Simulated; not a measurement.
# BS (doublet): SPW92, PBE, BLYP, r2SCAN, PBE0, B3LYP, wB97M-V, B2PLYP, RPA-PBE over vertical spin and charge gaps, cc-pVTZ, part 2 of 3

Gaussian basis; cc-pVTZ, all electrons in the functionals, frozen cores in the correlation of double hybrids and RPA. Earlier steps stand in the parts before.

### 17 PBE0, charge 1, singlet

Contents of in.yaml:

```yaml
crystal:
  periodic: [false, false, false]
  atoms:
    - {symbol: B, position_ang: [0.000000, 0.000000, 0.000000]}
    - {symbol: S, position_ang: [0.000000, 0.000000, 1.607700]}
basis:
  gaussian: {orbitals: cc-pVTZ}
total_charge: 1
magnetization: {spin_polarized: true, initial_magnetization: 0}
hamiltonian: {xc: {name: PBE0}}
output: {orbitals: {seedname: orbitals}}
```

Command:

```sh
$ dft run in.yaml --threads 1 --pin off --events-out ev --progress --plain --max-ram 2393MiB
```

Output (excerpt; [...] marks lines left out):

```text
Functional definition: PBE0
  name "PBE0"
  cite "Adamo & Barone, J. Chem. Phys. 110, 6158 (1999) doi:10.1063/1.478522"
  cite "Perdew, Burke & Ernzerhof, Phys. Rev. Lett. 77, 3865 (1996) doi:10.1103/PhysRevLett.77.3865"
  parent pbe
[...]
496 factors; their error is unknown
[...]
mean field -11494.03156173 eV, -422.3978689591 hartree, gradient 4.2e-6 eV, S^2 0.802663; 7 other end points of the search recorded, 0 dependent functions left out
reference -11494.03158417 eV, -422.3978697839 hartree; 10, 10 occupied and 54, 54 virtual orbitals, 496 factors
Total energy: -11494.03158417 eV, -422.3978697839 hartree
```

Wall time 6 s (1 thread of Arm Neoverse V2, shared host).

From the report: ⟨S²⟩ of the determinant 0.803 (pure singlet: 0.00). The determinant is far from a pure spin state, so its energy mixes those of several spin states (harmless only where they are near-degenerate, as at dissociation).

From charge 0, doublet: +11.395 eV.

### 18 PBE0, charge 1, triplet

Changes to in.yaml since step 17:

```diff
@@ -8,3 +8,3 @@
 total_charge: 1
-magnetization: {spin_polarized: true, initial_magnetization: 0}
+magnetization: {spin_polarized: true, initial_magnetization: 2}
 hamiltonian: {xc: {name: PBE0}}
```

The command is unchanged.

Output (excerpt; [...] marks lines left out):

```text
Functional definition: PBE0
  name "PBE0"
  cite "Adamo & Barone, J. Chem. Phys. 110, 6158 (1999) doi:10.1063/1.478522"
  cite "Perdew, Burke & Ernzerhof, Phys. Rev. Lett. 77, 3865 (1996) doi:10.1103/PhysRevLett.77.3865"
  parent pbe
[...]
496 factors; their error is unknown
[...]
mean field -11494.13053869 eV, -422.4015062954 hartree, gradient 2.8e-5 eV, S^2 2.007383; 0 other end points of the search recorded, 0 dependent functions left out
reference -11494.13056161 eV, -422.4015071375 hartree; 11, 9 occupied and 53, 55 virtual orbitals, 496 factors
Total energy: -11494.13056161 eV, -422.4015071375 hartree
```

It took 0.9 s on 1 thread of Arm Neoverse V2, shared host.

From the report: ⟨S²⟩ of the determinant 2.007 (pure triplet: 2.00).

From charge 0, doublet: +11.296 eV.

### 19 B3LYP, charge 0, doublet

Contents of in.yaml:

```yaml
crystal:
  periodic: [false, false, false]
  atoms:
    - {symbol: B, position_ang: [0.000000, 0.000000, 0.000000]}
    - {symbol: S, position_ang: [0.000000, 0.000000, 1.607700]}
basis:
  gaussian: {orbitals: cc-pVTZ}
magnetization: {spin_polarized: true, initial_magnetization: 1}
hamiltonian: {xc: {name: B3LYP}}
```

The command is unchanged.

Output (excerpt; [...] marks lines left out):

```text
Functional definition: B3LYP
  name "B3LYP"
  cite "Stephens, Devlin, Chabalowski & Frisch, J. Phys. Chem. 98, 11623 (1994) doi:10.1021/j100096a001"
  cite "Becke, Phys. Rev. A 38, 3098 (1988) doi:10.1103/PhysRevA.38.3098"
  cite "Lee, Yang & Parr, Phys. Rev. B 37, 785 (1988) doi:10.1103/PhysRevB.37.785"
  cite "Vosko, Wilk & Nusair, Can. J. Phys. 58, 1200 (1980) doi:10.1139/p80-159"
[...]
496 factors; their error is unknown
[...]
mean field -11510.76113273 eV, -423.0126693536 hartree, gradient 3.1e-5 eV, S^2 0.760726; 0 other end points of the search recorded, 0 dependent functions left out
reference -11510.76130471 eV, -423.0126756737 hartree; 11, 10 occupied and 53, 54 virtual orbitals, 496 factors
Total energy: -11510.76130471 eV, -423.0126756737 hartree
```

It took 0.81 s on 1 thread of Arm Neoverse V2, shared host.

From the report: ⟨S²⟩ of the determinant 0.761 (pure doublet: 0.75).

### 20 B3LYP, charge 0, quartet

Changes to in.yaml since step 19:

```diff
@@ -7,3 +7,3 @@
   gaussian: {orbitals: cc-pVTZ}
-magnetization: {spin_polarized: true, initial_magnetization: 1}
+magnetization: {spin_polarized: true, initial_magnetization: 3}
 hamiltonian: {xc: {name: B3LYP}}
```

The command is unchanged.

Output (excerpt; [...] marks lines left out):

```text
Functional definition: B3LYP
  name "B3LYP"
  cite "Stephens, Devlin, Chabalowski & Frisch, J. Phys. Chem. 98, 11623 (1994) doi:10.1021/j100096a001"
  cite "Becke, Phys. Rev. A 38, 3098 (1988) doi:10.1103/PhysRevA.38.3098"
  cite "Lee, Yang & Parr, Phys. Rev. B 37, 785 (1988) doi:10.1103/PhysRevB.37.785"
  cite "Vosko, Wilk & Nusair, Can. J. Phys. 58, 1200 (1980) doi:10.1139/p80-159"
[...]
496 factors; their error is unknown
[...]
mean field -11506.46183248 eV, -422.8546729836 hartree, gradient 2.5e-5 eV, S^2 3.756258; 4 other end points of the search recorded, 0 dependent functions left out
reference -11506.46200825 eV, -422.8546794430 hartree; 12, 9 occupied and 52, 55 virtual orbitals, 496 factors
Total energy: -11506.46200825 eV, -422.8546794430 hartree
```

It took 3.4 s on 1 thread of Arm Neoverse V2, shared host.

From the report: ⟨S²⟩ of the determinant 3.756 (pure quartet: 3.75).

From charge 0, doublet: +4.299 eV.

### 21 B3LYP, charge 1, singlet

Changes to in.yaml since step 20:

```diff
@@ -7,3 +7,4 @@
   gaussian: {orbitals: cc-pVTZ}
-magnetization: {spin_polarized: true, initial_magnetization: 3}
+total_charge: 1
+magnetization: {spin_polarized: true, initial_magnetization: 0}
 hamiltonian: {xc: {name: B3LYP}}
```

Launched as before.

Output (excerpt; [...] marks lines left out):

```text
Functional definition: B3LYP
  name "B3LYP"
  cite "Stephens, Devlin, Chabalowski & Frisch, J. Phys. Chem. 98, 11623 (1994) doi:10.1021/j100096a001"
  cite "Becke, Phys. Rev. A 38, 3098 (1988) doi:10.1103/PhysRevA.38.3098"
  cite "Lee, Yang & Parr, Phys. Rev. B 37, 785 (1988) doi:10.1103/PhysRevB.37.785"
  cite "Vosko, Wilk & Nusair, Can. J. Phys. 58, 1200 (1980) doi:10.1139/p80-159"
[...]
496 factors; their error is unknown
[...]
mean field -11499.40582911 eV, -422.5953696426 hartree, gradient 7.2e-6 eV, S^2 0.600181; 7 other end points of the search recorded, 0 dependent functions left out
reference -11499.40600876 eV, -422.5953762447 hartree; 10, 10 occupied and 54, 54 virtual orbitals, 496 factors
Total energy: -11499.40600876 eV, -422.5953762447 hartree
```

It took 6 s on 1 thread of Arm Neoverse V2, shared host.

From the report: ⟨S²⟩ of the determinant 0.600 (pure singlet: 0.00). The determinant is far from a pure spin state, so its energy mixes those of several spin states (harmless only where they are near-degenerate, as at dissociation).

From charge 0, doublet: +11.355 eV.

### 22 B3LYP, charge 1, triplet

Changes to in.yaml since step 21:

```diff
@@ -8,3 +8,3 @@
 total_charge: 1
-magnetization: {spin_polarized: true, initial_magnetization: 0}
+magnetization: {spin_polarized: true, initial_magnetization: 2}
 hamiltonian: {xc: {name: B3LYP}}
```

Same command.

Output (excerpt; [...] marks lines left out):

```text
Functional definition: B3LYP
  name "B3LYP"
  cite "Stephens, Devlin, Chabalowski & Frisch, J. Phys. Chem. 98, 11623 (1994) doi:10.1021/j100096a001"
  cite "Becke, Phys. Rev. A 38, 3098 (1988) doi:10.1103/PhysRevA.38.3098"
  cite "Lee, Yang & Parr, Phys. Rev. B 37, 785 (1988) doi:10.1103/PhysRevB.37.785"
  cite "Vosko, Wilk & Nusair, Can. J. Phys. 58, 1200 (1980) doi:10.1139/p80-159"
[...]
496 factors; their error is unknown
[...]
mean field -11499.42815043 eV, -422.5961899360 hartree, gradient 1.9e-5 eV, S^2 2.004639; 0 other end points of the search recorded, 0 dependent functions left out
reference -11499.42833074 eV, -422.5961965620 hartree; 11, 9 occupied and 53, 55 virtual orbitals, 496 factors
Total energy: -11499.42833074 eV, -422.5961965620 hartree
```

Run time: 0.93 s. Hardware: 1 thread of Arm Neoverse V2, shared host.

From the report: ⟨S²⟩ of the determinant 2.005 (pure triplet: 2.00).

From charge 0, doublet: +11.333 eV.

### 23 wB97M-V, charge 0, doublet

Contents of in.yaml:

```yaml
crystal:
  periodic: [false, false, false]
  atoms:
    - {symbol: B, position_ang: [0.000000, 0.000000, 0.000000]}
    - {symbol: S, position_ang: [0.000000, 0.000000, 1.607700]}
basis:
  gaussian: {orbitals: cc-pVTZ}
magnetization: {spin_polarized: true, initial_magnetization: 1}
hamiltonian: {xc: {name: wB97M-V}}
output: {forces: true, orbitals: {seedname: orbitals}}
```

Same command.

Output:

```text
Functional definition: wB97M-V
  name "wB97M-V"
  cite "Mardirossian & Head-Gordon, J. Chem. Phys. 144, 214110 (2016) doi:10.1063/1.4952647"
  cite "Becke, J. Chem. Phys. 107, 8554 (1997) doi:10.1063/1.475007"
  cite "Vydrov & Van Voorhis, J. Chem. Phys. 133, 244103 (2010) doi:10.1063/1.3521275"
  # Of w^i u^j: cxij and so on, Table III.
  parameter omega = 0.3/bohr
  parameter cx = 0.15
  parameter cx01 = 1.007
  parameter cx10 = 0.259
  parameter css00 = 0.443
  parameter css04 = -1.437
  parameter css10 = -4.535
  parameter css20 = -3.390
  parameter css43 = 4.278
  parameter cos00 = 1.000
  parameter cos10 = 1.358
  parameter cos20 = 2.924
  parameter cos21 = -8.812
  parameter cos60 = -1.390
  parameter cos61 = 9.142
  parameter b = 6.0
  parameter c = 0.01
  gx(w, u) = 1 - cx + cx01*u + cx10*w
  gss(w, u) = css00 + css04*u^4 + css10*w + css20*w^2 + css43*w^4*u^3
  gos(w, u) = cos00 + cos10*w + (cos20 + cos21*u)*w^2 + (cos60 + cos61*u)*w^6
  exchange = spin_sum(e_x_unif_sr(omega)*gx(b97_w, b97_u_x)) + cx*exact_x_sr(omega) + exact_x_lr(omega)
  correlation = spin_sum(e_c_pw_mod_same_spin*gss(b97_w, b97_u_same))
      + integral(e_c_pw_mod_opposite_spin*gos(b97_w_opposite, b97_u_opposite)) + vv10(b, c)
487 factors; their error is unknown
83 factors; integrals over basis functions are off by at most 1.3e-4 eV
mean field evaluation 1: about -11508.3460 eV, gradient 1.0e1 eV
mean field evaluation 2: about -11508.5748 eV, gradient 1.1e1 eV
mean field evaluation 4: about -11509.2912 eV, gradient 9.7e-1 eV
mean field evaluation 8: about -11509.3264 eV, gradient 7.0e-2 eV
mean field evaluation 16: about -11509.3277 eV, gradient 4.3e-5 eV
mean field -11509.32772395 eV, -422.9599925526 hartree, gradient 4.3e-5 eV, S^2 0.763791; 0 other end points of the search recorded, 0 dependent functions left out
the calculation of the forces begins
reference -11509.32775354 eV, -422.9599936401 hartree; 11, 10 occupied and 53, 54 virtual orbitals, 487 factors
Total energy: -11509.32775354 eV, -422.9599936401 hartree
Atom 0 at     0.000000     0.000000     0.000000 Å, force     0.000000     0.000000     0.046845 eV/Å
Atom 1 at     0.000000     0.000000     1.607700 Å, force    -0.000000     0.000000    -0.046845 eV/Å
Dipole moment:     0.000000    -0.000000    -0.190469 e Å
```

Wall time 3.6 s (1 thread of Arm Neoverse V2, shared host).

From the report: ⟨S²⟩ of the determinant 0.764 (pure doublet: 0.75).

### 24 wB97M-V, charge 0, quartet

Contents of in.yaml:

```yaml
crystal:
  periodic: [false, false, false]
  atoms:
    - {symbol: B, position_ang: [0.000000, 0.000000, 0.000000]}
    - {symbol: S, position_ang: [0.000000, 0.000000, 1.607700]}
basis:
  gaussian: {orbitals: cc-pVTZ}
magnetization: {spin_polarized: true, initial_magnetization: 3}
hamiltonian: {xc: {name: wB97M-V}}
output: {orbitals: {seedname: orbitals}}
```

The command is unchanged.

Output (excerpt; [...] marks lines left out):

```text
Functional definition: wB97M-V
  name "wB97M-V"
  cite "Mardirossian & Head-Gordon, J. Chem. Phys. 144, 214110 (2016) doi:10.1063/1.4952647"
  cite "Becke, J. Chem. Phys. 107, 8554 (1997) doi:10.1063/1.475007"
  cite "Vydrov & Van Voorhis, J. Chem. Phys. 133, 244103 (2010) doi:10.1063/1.3521275"
  # Of w^i u^j: cxij and so on, Table III.
[...]
  gx(w, u) = 1 - cx + cx01*u + cx10*w
[...]
      + integral(e_c_pw_mod_opposite_spin*gos(b97_w_opposite, b97_u_opposite)) + vv10(b, c)
487 factors; their error is unknown
83 factors; integrals over basis functions are off by at most 1.3e-4 eV
[...]
mean field -11504.90687798 eV, -422.7975294598 hartree, gradient 1.2e-5 eV, S^2 3.756494; 3 other end points of the search recorded, 0 dependent functions left out
reference -11504.90690562 eV, -422.7975304755 hartree; 12, 9 occupied and 52, 55 virtual orbitals, 487 factors
Total energy: -11504.90690562 eV, -422.7975304755 hartree
```

Wall time 10 s (1 thread of Arm Neoverse V2, shared host).

From the report: ⟨S²⟩ of the determinant 3.756 (pure quartet: 3.75).

From charge 0, doublet: +4.421 eV.

### 25 wB97M-V, charge 1, singlet

Changes to in.yaml since step 24:

```diff
@@ -7,3 +7,4 @@
   gaussian: {orbitals: cc-pVTZ}
-magnetization: {spin_polarized: true, initial_magnetization: 3}
+total_charge: 1
+magnetization: {spin_polarized: true, initial_magnetization: 0}
 hamiltonian: {xc: {name: wB97M-V}}
```

The command is unchanged.

Output (excerpt; [...] marks lines left out):

```text
Functional definition: wB97M-V
  name "wB97M-V"
  cite "Mardirossian & Head-Gordon, J. Chem. Phys. 144, 214110 (2016) doi:10.1063/1.4952647"
  cite "Becke, J. Chem. Phys. 107, 8554 (1997) doi:10.1063/1.475007"
  cite "Vydrov & Van Voorhis, J. Chem. Phys. 133, 244103 (2010) doi:10.1063/1.3521275"
  # Of w^i u^j: cxij and so on, Table III.
[...]
  gx(w, u) = 1 - cx + cx01*u + cx10*w
[...]
      + integral(e_c_pw_mod_opposite_spin*gos(b97_w_opposite, b97_u_opposite)) + vv10(b, c)
487 factors; their error is unknown
83 factors; integrals over basis functions are off by at most 1.3e-4 eV
[...]
mean field -11498.07234767 eV, -422.5463651037 hartree, gradient 1.4e-5 eV, S^2 0.133301; 6 other end points of the search recorded, 0 dependent functions left out
reference -11498.07238125 eV, -422.5463663377 hartree; 10, 10 occupied and 54, 54 virtual orbitals, 487 factors
Total energy: -11498.07238125 eV, -422.5463663377 hartree
```

It took 14 s on 1 thread of Arm Neoverse V2, shared host.

From the report: ⟨S²⟩ of the determinant 0.133 (pure singlet: 0.00).

From charge 0, doublet: +11.255 eV.

### 26 wB97M-V, charge 1, triplet

Changes to in.yaml since step 25:

```diff
@@ -8,3 +8,3 @@
 total_charge: 1
-magnetization: {spin_polarized: true, initial_magnetization: 0}
+magnetization: {spin_polarized: true, initial_magnetization: 2}
 hamiltonian: {xc: {name: wB97M-V}}
```

Launched as before.

Output (excerpt; [...] marks lines left out):

```text
Functional definition: wB97M-V
  name "wB97M-V"
  cite "Mardirossian & Head-Gordon, J. Chem. Phys. 144, 214110 (2016) doi:10.1063/1.4952647"
  cite "Becke, J. Chem. Phys. 107, 8554 (1997) doi:10.1063/1.475007"
  cite "Vydrov & Van Voorhis, J. Chem. Phys. 133, 244103 (2010) doi:10.1063/1.3521275"
  # Of w^i u^j: cxij and so on, Table III.
[...]
  gx(w, u) = 1 - cx + cx01*u + cx10*w
[...]
      + integral(e_c_pw_mod_opposite_spin*gos(b97_w_opposite, b97_u_opposite)) + vv10(b, c)
487 factors; their error is unknown
83 factors; integrals over basis functions are off by at most 1.3e-4 eV
[...]
mean field -11498.09733373 eV, -422.5472833242 hartree, gradient 4.1e-5 eV, S^2 2.004741; 0 other end points of the search recorded, 0 dependent functions left out
reference -11498.09736546 eV, -422.5472844905 hartree; 11, 9 occupied and 53, 55 virtual orbitals, 487 factors
Total energy: -11498.09736546 eV, -422.5472844905 hartree
```

Run time: 2.7 s. Hardware: 1 thread of Arm Neoverse V2, shared host.

From the report: ⟨S²⟩ of the determinant 2.005 (pure triplet: 2.00).

From charge 0, doublet: +11.230 eV.

### 27 B2PLYP, charge 0, doublet

Contents of in.yaml:

```yaml
crystal:
  periodic: [false, false, false]
  atoms:
    - {symbol: B, position_ang: [0.000000, 0.000000, 0.000000]}
    - {symbol: S, position_ang: [0.000000, 0.000000, 1.607700]}
basis:
  gaussian: {orbitals: cc-pVTZ}
magnetization: {spin_polarized: true, initial_magnetization: 1}
hamiltonian: {xc: {name: B2PLYP}}
correlation: {electrons: outside_noble_gas}
```

The command is unchanged.

Output (excerpt; [...] marks lines left out):

```text
Functional definition: B2PLYP
  name "B2PLYP"
  cite "Grimme, J. Chem. Phys. 124, 034108 (2006) doi:10.1063/1.2148954"
  cite "Becke, Phys. Rev. A 38, 3098 (1988) doi:10.1103/PhysRevA.38.3098"
  cite "Lee, Yang & Parr, Phys. Rev. B 37, 785 (1988) doi:10.1103/PhysRevB.37.785"
[...]
378 factors; integrals over basis functions are off by at most 1.3e-3 eV
[...]
mean field -11504.00694948 eV, -422.7644576973 hartree, gradient 9.9e-6 eV, S^2 0.770876; 0 other end points of the search recorded, 0 dependent functions left out
6 core orbitals not correlated: weight in the atoms' cores, before any rotation towards them, 1.000 or more for the frozen orbitals, at most 0.000 for the correlated occupied ones
reference -11504.00705801 eV, -422.7644616859 hartree; 5, 4 occupied and 53, 54 virtual orbitals, 378 factors
second order -8.06512603 eV of doubles, -0.00000000 eV of singles
Total energy: -11506.18464204 eV, -422.8444864230 hartree
```

It took 1.3 s on 1 thread of Arm Neoverse V2, shared host.

From the report: ⟨S²⟩ of the determinant 0.771 (pure doublet: 0.75).

### 28 B2PLYP, charge 0, quartet

Changes to in.yaml since step 27:

```diff
@@ -7,3 +7,3 @@
   gaussian: {orbitals: cc-pVTZ}
-magnetization: {spin_polarized: true, initial_magnetization: 1}
+magnetization: {spin_polarized: true, initial_magnetization: 3}
 hamiltonian: {xc: {name: B2PLYP}}
```

The command is unchanged.

Output (excerpt; [...] marks lines left out):

```text
Functional definition: B2PLYP
  name "B2PLYP"
  cite "Grimme, J. Chem. Phys. 124, 034108 (2006) doi:10.1063/1.2148954"
  cite "Becke, Phys. Rev. A 38, 3098 (1988) doi:10.1103/PhysRevA.38.3098"
  cite "Lee, Yang & Parr, Phys. Rev. B 37, 785 (1988) doi:10.1103/PhysRevB.37.785"
[...]
378 factors; integrals over basis functions are off by at most 1.3e-3 eV
[...]
mean field -11500.12258622 eV, -422.6217099807 hartree, gradient 2.1e-6 eV, S^2 3.760031; 4 other end points of the search recorded, 0 dependent functions left out
6 core orbitals not correlated: weight in the atoms' cores, before any rotation towards them, 1.000 or more for the frozen orbitals, at most 0.000 for the correlated occupied ones
reference -11500.12269773 eV, -422.6217140783 hartree; 6, 3 occupied and 52, 55 virtual orbitals, 378 factors
second order -6.19572296 eV of doubles, -0.00000000 eV of singles
Total energy: -11501.79554293 eV, -422.6831900055 hartree
```

Wall time 3.3 s (1 thread of Arm Neoverse V2, shared host).

From the report: ⟨S²⟩ of the determinant 3.760 (pure quartet: 3.75).

From charge 0, doublet: +4.389 eV.

### 29 B2PLYP, charge 1, singlet

Changes to in.yaml since step 28:

```diff
@@ -7,3 +7,4 @@
   gaussian: {orbitals: cc-pVTZ}
-magnetization: {spin_polarized: true, initial_magnetization: 3}
+total_charge: 1
+magnetization: {spin_polarized: true, initial_magnetization: 0}
 hamiltonian: {xc: {name: B2PLYP}}
```

Launched as before.

Output (excerpt; [...] marks lines left out):

```text
Functional definition: B2PLYP
  name "B2PLYP"
  cite "Grimme, J. Chem. Phys. 124, 034108 (2006) doi:10.1063/1.2148954"
  cite "Becke, Phys. Rev. A 38, 3098 (1988) doi:10.1103/PhysRevA.38.3098"
  cite "Lee, Yang & Parr, Phys. Rev. B 37, 785 (1988) doi:10.1103/PhysRevB.37.785"
[...]
378 factors; integrals over basis functions are off by at most 1.3e-3 eV
[...]
mean field -11493.13248539 eV, -422.3648285132 hartree, gradient 1.7e-6 eV, S^2 1.019472; 7 other end points of the search recorded, 0 dependent functions left out
6 core orbitals not correlated: weight in the atoms' cores, before any rotation towards them, 1.000 or more for the frozen orbitals, at most 0.000 for the correlated occupied ones
reference -11493.13259952 eV, -422.3648327072 hartree; 4, 4 occupied and 54, 54 virtual orbitals, 378 factors
second order -6.05793725 eV of doubles, -0.00000000 eV of singles
Total energy: -11494.76824257 eV, -422.4249414809 hartree
```

Run time: 7 s. Hardware: 1 thread of Arm Neoverse V2, shared host.

From the report: ⟨S²⟩ of the determinant 1.019 (pure singlet: 0.00). The determinant is far from a pure spin state, so its energy mixes those of several spin states (harmless only where they are near-degenerate, as at dissociation).

From charge 0, doublet: +11.416 eV.

### 30 B2PLYP, charge 1, triplet

Changes to in.yaml since step 29:

```diff
@@ -8,3 +8,3 @@
 total_charge: 1
-magnetization: {spin_polarized: true, initial_magnetization: 0}
+magnetization: {spin_polarized: true, initial_magnetization: 2}
 hamiltonian: {xc: {name: B2PLYP}}
```

Launched as before.

Output (excerpt; [...] marks lines left out):

```text
Functional definition: B2PLYP
  name "B2PLYP"
  cite "Grimme, J. Chem. Phys. 124, 034108 (2006) doi:10.1063/1.2148954"
  cite "Becke, Phys. Rev. A 38, 3098 (1988) doi:10.1103/PhysRevA.38.3098"
  cite "Lee, Yang & Parr, Phys. Rev. B 37, 785 (1988) doi:10.1103/PhysRevB.37.785"
[...]
378 factors; integrals over basis functions are off by at most 1.3e-3 eV
[...]
mean field -11493.22518129 eV, -422.3682350247 hartree, gradient 7.7e-6 eV, S^2 2.007621; 0 other end points of the search recorded, 0 dependent functions left out
6 core orbitals not correlated: weight in the atoms' cores, before any rotation towards them, 1.000 or more for the frozen orbitals, at most 0.000 for the correlated occupied ones
reference -11493.22529534 eV, -422.3682392160 hartree; 5, 3 occupied and 53, 55 virtual orbitals, 378 factors
second order -6.13153054 eV of doubles, -0.00000000 eV of singles
Total energy: -11494.88080859 eV, -422.4290782056 hartree
```

Run time: 1.2 s. Hardware: 1 thread of Arm Neoverse V2, shared host.

From the report: ⟨S²⟩ of the determinant 2.008 (pure triplet: 2.00).

From charge 0, doublet: +11.304 eV.

### 31 RPA-PBE, charge 0, doublet

Contents of in.yaml:

```yaml
crystal:
  periodic: [false, false, false]
  atoms:
    - {symbol: B, position_ang: [0.000000, 0.000000, 0.000000]}
    - {symbol: S, position_ang: [0.000000, 0.000000, 1.607700]}
basis:
  gaussian: {orbitals: cc-pVTZ}
magnetization: {spin_polarized: true, initial_magnetization: 1}
hamiltonian: {xc: {name: PBE}}
correlation: {method: rpa, electrons: outside_noble_gas}
```

The command is unchanged.

Output (excerpt; [...] marks lines left out):

```text
Functional definition: PBE
  name "PBE"
  cite "Perdew, Burke & Ernzerhof, Phys. Rev. Lett. 77, 3865 (1996) doi:10.1103/PhysRevLett.77.3865"
  parent pbe
[...]
378 factors; integrals over basis functions are off by at most 1.3e-3 eV
[...]
mean field -11504.49503197 eV, -422.7823943981 hartree, gradient 7.1e-7 eV, S^2 0.764297; 0 other end points of the search recorded, 0 dependent functions left out
6 core orbitals not correlated: weight in the atoms' cores, before any rotation towards them, 1.000 or more for the frozen orbitals, at most 0.000 for the correlated occupied ones
reference -11487.82645145 eV, -422.1698353624 hartree; 5, 4 occupied and 53, 54 virtual orbitals, 378 factors
Total energy: -11498.87577802 eV, -422.5758906241 hartree
```

Run time: 0.96 s. Hardware: 1 thread of Arm Neoverse V2, shared host.

From the report: ⟨S²⟩ of the determinant 0.764 (pure doublet: 0.75).

[end of part 2 of 3]
